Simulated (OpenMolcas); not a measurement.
# H2O (water) at 3 levels

Aim: a comparison of 3 runs (M06-2X/pcseg-0, UB3LYP/pcseg-0, ACPF/pcseg-0) of H2O (water). 

The results are computed with OpenMolcas 26.06.

**What is known from experiment.**

The water molecule has been measured as vapour, isolated in solid neon, and enclosed singly in $\mathrm{C_{60}}$, where the cage alters its properties.

Infrared absorption of solid $\mathrm{H_2O@C_{60}}$ at 5 K puts the bending fundamental $\nu_2$ at $1569.2\ \mathrm{cm^{-1}}$ for ortho and $1571.0\ \mathrm{cm^{-1}}$ for para water, and the symmetric stretch $\nu_1$ at $3573.2$ and $3573.7\ \mathrm{cm^{-1}}$ respectively [2]. The antisymmetric stretch $\nu_3$, an average of two rovibrational lines, is $3659.6\ \mathrm{cm^{-1}}$ [2]. Combination bands lie at $5205.2$ ($\nu_2+\nu_3$), $6716.6$ ($2\nu_2+\nu_3$, 10 K) and $7065.8\ \mathrm{cm^{-1}}$ ($\nu_1+\nu_3$) [2]. The overtones $2\nu_2$, $3105.5\ \mathrm{cm^{-1}}$ at 10 K, and $2\nu_1$, $7027.0\ \mathrm{cm^{-1}}$, are estimates from para lines less their rotational energy [2]. Relative to free water, the cage lowers the bend and its overtone by 1.6% and the other frequencies by about 2.4% [2]. In solid neon at 6.5 K, a water band in the bending region appears at $1595.9\ \mathrm{cm^{-1}}$ [3]. Anharmonicity places the fundamentals of free water below its harmonic wavenumbers, by roughly $180\ \mathrm{cm^{-1}}$ for the stretches and $50\ \mathrm{cm^{-1}}$ for the bend, and the cage shift is additional.

The caged molecule also absorbs at $110\ \mathrm{cm^{-1}}$ through quantised motion of its centre of mass [2]. Fitted ground-state rotational constants, which absorb translation–rotation coupling, are $A=24.15\pm0.17$, $B=15.3\pm0.8$ and $C=8.48\pm0.07\ \mathrm{cm^{-1}}$ [2]. The dipole moment is $0.50\pm0.05$ D from infrared intensities, against $0.51\pm0.05$ D from earlier dielectric measurements [2]. Both are about a quarter of the free-molecule value, a reduction ascribed to the opposing dipole induced in the cage [2].

For $\mathrm{H_2{}^{17}O}$ vapour at 0.1–0.3 Pa, Lamb-dip spectroscopy gives $216698971.73\pm0.02$ MHz for the $1_{11}\leftarrow0_{00}$ line of the $(200)\leftarrow(000)$ overtone, with hyperfine structure removed [4]. This is a single rovibrational line, not the band origin. The $^{17}\mathrm{O}$ quadrupole coupling constants in the excited (200) state are $\chi_{aa}=-8.86\pm0.09$ and $\chi_{bb}=-1.86\pm0.14$ MHz, with $3\sigma$ uncertainties [4].

Electron impact gives an appearance energy of $12.6\pm0.5$ eV for $\mathrm{H_2O^+}$, measured on residual water from a copper carboxylate sample [5]. Emission from excited $\mathrm{H_2O^+}$ in high bending levels begins at $15.8\pm0.3$ eV, compared with an earlier $15.0\pm0.5$ eV [1]; these are not lowest ionisation energies.

Dissociation to $\mathrm{OH}(A\,^2\Sigma^+)$ has an emission threshold of $9.4\pm0.3$ eV, just above the thermochemical minimum, while an earlier measurement gave $9.0\pm0.3$ eV [1]. The two agree within their uncertainties. Balmer-$\alpha$ emission from the hydrogen fragment starts at $17.74\pm0.3$ eV, and emission from $\mathrm{OH^+}(A\,^3\Pi)$ at about $23.0\pm0.3$ eV [1]. The latter exceeds its thermochemical minimum by more than 1 eV, so it is better read as an onset of detectable emission than as a reaction energy.

Sources

[1] "Diagnostics of collisions between electrons and water molecules in near-ultraviolet and visible wavelengths" (2019, arXiv:1909.08878)
[2] "Infrared spectroscopy of endohedral water in C$_{60}$" (2021, arXiv:2102.06389)
[3] "Separate silicate and carbonaceous solids formed from mixed atomic and molecular species diffusing in neon ice" (2020, arXiv:2002.10728)
[4] "Hyperfine-Resolved Near-Infrared Spectra of H217O" (2021, doi:10.1021/acs.jpca.1c05681)
[5] "Electron interaction with copper(II) carboxylate compounds" (2018, doi:10.3762/bjnano.9.38)

The runs below aren't set against these values.

### Step 1. The system as given

H2O: 3 atoms, total charge 0, spin state singlet. As SMILES, `O`. The O1–H3 distance was set to 1.919 Å, away from the relaxed value. At this shape a bond of the SMILES string is far longer than usual.

Bond lengths: O1–H2 0.960 Å.

### Step 2. A single-point energy at M06-2X/pcseg-0 (run 1)

File input.xyz:

```xyz
3

O     -0.441594     1.148962    -0.106501
H      0.327606     1.497162     0.349399
H     -0.163800    -0.748600    -0.174700
```

File job.input:

```
&GATEWAY
  BasLib = $CurrDir
  Coord = input.xyz
  Basis = pcseg-0
  Group = NoSym

&SEWARD
  GridInput
  Grid=UltraFine
  End of Grid

&SCF
  KSDFT = M062X
  Thresholds = 1e-10 1e-07 1e-07 1e-05
  PrOrbitals = 1 1
```

The basis set pcseg-0 is read from a file made from the Basis Set Exchange's data (not shown).

Run with:

```
$ export MOLCAS_MEM=1860
$ pymolcas job.input > job.log
```

Output:

```text
--- Start Module: gateway ---
[...]
--- Stop Module: gateway /rc=_RC_ALL_IS_WELL_ ---
--- Start Module: seward ---
[...]
      Basis functions           13
--- Stop Module: seward /rc=_RC_ALL_IS_WELL_ ---
--- Start Module: scf ---
[...]
       Convergence after  11 Iterations
[...]
::    Total KS-DFT energy                             -75.9769837610
[...]
      Total spin, S                                     0.0000000000
[...]
      Total electronic charge=   10.000000
      Total            charge=   -0.000000
[...]
      Dipole Moment (debye):
      Origin of the operator (angstrom)=   -0.3830    1.0623   -0.0848
                   X=  1.8090E+00               Y= -9.2440E-01               Z=  8.7155E-01           Total=  2.2105E+00
      Quadrupole Moment (debye*angstrom):
[...]
--- Stop Module: scf /rc=_RC_ALL_IS_WELL_ ---
[...]
```

Run time: 3.9 s. Hardware: 1 thread of Arm Neoverse V1, shared host; peak memory 0.37 GiB.

### Step 3. The energy at UB3LYP/pcseg-0 (run 2)

input.xyz is that of step 2.

File job.inp:

```
&GATEWAY
  BasLib=$CurrDir
  Coord=input.xyz
  Basis=pcseg-0
  Group=NoSym

&SEWARD
  GridInput
  Grid=UltraFine
  End of Grid

&SCF
  UHF
  KSDFT=B3LYP
  Thresholds=1e-10 1e-07 1e-07 1e-05
  Scramble=0.25
  PrOrbitals=1 1
```

The basis set pcseg-0 is read from a file made from the Basis Set Exchange's data (not shown).

Run with:

```
$ export MOLCAS_MEM=1860
$ pymolcas job.inp > job.log
```

Output:

```text
--- Start Module: gateway ---
[...]
--- Stop Module: gateway /rc=_RC_ALL_IS_WELL_ ---
--- Start Module: seward ---
[...]
      Basis functions           13
--- Stop Module: seward /rc=_RC_ALL_IS_WELL_ ---
--- Start Module: scf ---
[...]
       Convergence after  24 Iterations
[...]
::    Total KS-DFT energy                             -76.0377133859
[...]
      Total spin, S                                     0.3737415837
[...]
      Total electronic charge=   10.000000
      Total            charge=   -0.000000
[...]
      Dipole Moment (debye):
      Origin of the operator (angstrom)=   -0.3830    1.0623   -0.0848
                   X=  1.6374E+00               Y= -2.9800E-01               Z=  8.5089E-01           Total=  1.8692E+00
      Quadrupole Moment (debye*angstrom):
[...]
--- Stop Module: scf /rc=_RC_ALL_IS_WELL_ ---
[...]
```

It took 7.8 s on 1 thread of Arm Neoverse V1, shared host; peak memory 0.37 GiB.

### Step 4. The energy at ACPF/pcseg-0 (run 3)

input.xyz is that of step 3.

File job.input:

```
&GATEWAY
  BASLIB = $CurrDir
  COORD = input.xyz
  BASIS = pcseg-0
  GROUP = NoSym

&SEWARD

&SCF
  THRESHOLDS = 1e-10 1e-07 1e-07 1e-05
  PRORBITALS = 1 1

&MOTRA
  FROZEN = 1

&GUGA
  ELECTRONS = 8
  SPIN = 1
  INACTIVE = 4
  ACTIVE = 0
  CIALL = 1

&CPF
  ACPF
```

The basis set pcseg-0 is read from a file made from the Basis Set Exchange's data (not shown).

Run with:

```
$ export MOLCAS_MEM=1860
$ pymolcas job.input > job.log
```

Output:

```text
--- Start Module: gateway ---
[...]
--- Stop Module: gateway /rc=_RC_ALL_IS_WELL_ ---
[...]
      Basis functions           13
[...]
       Convergence after  13 Iterations
[...]
::    Total SCF energy                                -75.5788012495
[...]
      Total spin, S                                     0.0000000000
[...]
      *** WARNING: Default frozen orbitals is overwritten by user input.
      *** Default values:   1
[...]
--- Start Module: guga ---
[...]
--- Stop Module: guga /rc=_RC_ALL_IS_WELL_ ---
--- Start Module: cpf ---
[...]
      Active orbitals                            0       0
[...]
      Spin quantum number                      0.0
[...]
     FINAL ACPF ENERGY         -75.79499207
     FINAL CORRELATION ENERGY   -0.21619082  REFERENCE ENERGY     -75.57880125
[...]
      Title:  ACPF natural orbitals
[...]
      Total electronic charge=   10.000000
      Total            charge=    0.000000
[...]
      Dipole Moment (debye):
      Origin of the operator (angstrom)=   -0.3830    1.0623   -0.0848
                   X=  1.5688E+00               Y=  6.4463E-01               Z=  9.2227E-01           Total=  1.9306E+00
      Quadrupole Moment (debye*angstrom):
[...]
--- Stop Module: cpf /rc=_RC_ALL_IS_WELL_ ---
[...]
```

Run time: 1.8 s. Hardware: 1 thread of Arm Neoverse V1, shared host; peak memory 0.37 GiB.

### Step 5. The series

| run | level | scramble | integration grid | energy (Eh) | dipole moment (D) of the reference | HOMO energy (eV) | LUMO energy (eV) | wall time |
| --- | --- | --- | --- | --- | --- | --- | --- | --- |
| 1 | M06-2X/pcseg-0 | – | UltraFine | -75.976984 | 2.21 | -10.13 | -2.83 | 3.9 s |
| 2 | UB3LYP/pcseg-0 | 0.25 | UltraFine | -76.037713 | 1.87 | -7.53 | -3.35 | 7.8 s |
| 3 | ACPF/pcseg-0 | – | – | -75.794992 | 2.25 | -11.55 | -0.15 | 1.8 s |

### Step 6. Outcome

| quantity | value |
| --- | --- |
| run 3: total energy | -75.79499 Eh |
| run 3: dipole moment (mean-field density) | 2.25 D |
| run 3: HOMO energy (Hartree–Fock orbitals) | -11.55 eV |
| run 3: LUMO energy (Hartree–Fock orbitals) | -0.15 eV |
| run 3: HOMO–LUMO gap (Hartree–Fock orbitals) | 11.40 eV |
| run 3: correlation energy (1 core orbital frozen) | -216.2 mEh |

Totals of different functionals can't be ranked against each other. In runs 1, 3 a closed-shell determinant meets a far-stretched bond, which it describes badly. Spin contamination of the reference: run 2 ⟨S²⟩ = 0.51. All runs together took 14 s, the longest 7.8 s.
